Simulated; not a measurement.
In r²SCAN (plane waves, PAW), WC in the hexagonal phase (P-6m2; W on 1a, C on 1f) relaxes to a = 2.912 Å, c = 2.837 Å. C has 6 nearest neighbours from 2.20 Å (trigonal prismatic). Against the elements it lies at -0.18 eV/atom, with no fitted shifts.

Electronic character: metallic (no gap). Gap from r²SCAN with spin–orbit coupling: none (metallic).

The bulk modulus is 400 GPa. The relaxed-ion elastic constants in GPa are C11 = 739, C12 = 239, C13 = 174, C33 = 996, C44 = 315. The elastic constants imply a Debye temperature near 658 K. The highest mode at Γ lies at 619 cm⁻¹. Bader charges are W +1.48, C -1.48 e.

Measured, for comparison: ΔH_f (eV/atom) -0.21 [room temperature; 298 K; as given in Amanda Wang, Ryan Kingsbury, Matthew McDermott et al., Scientific Reports (2021), doi:10.1038/s41598-021-94550-5] against -0.18. The calculation is for a static lattice.

Symmetry was held in the r²SCAN relaxation. No spin polarisation was allowed. As this level gives no gap, shear constants depend on the k-mesh and smearing (Fermi–Dirac, 0.1 eV here). As this level gives no gap, phonon frequencies hold no LO–TO term and depend on the k-mesh and smearing (Fermi–Dirac, 0.1 eV here). The references are the lowest solids computed at this level, not always the standard phases. Spin–orbit coupling is left out wherever it is not named.

Potentials: the earlier of the program's two PAW sets. The files were generated under PBE; for other functionals the program regenerates the frozen cores, and for LDA and PBEsol the local potential too.
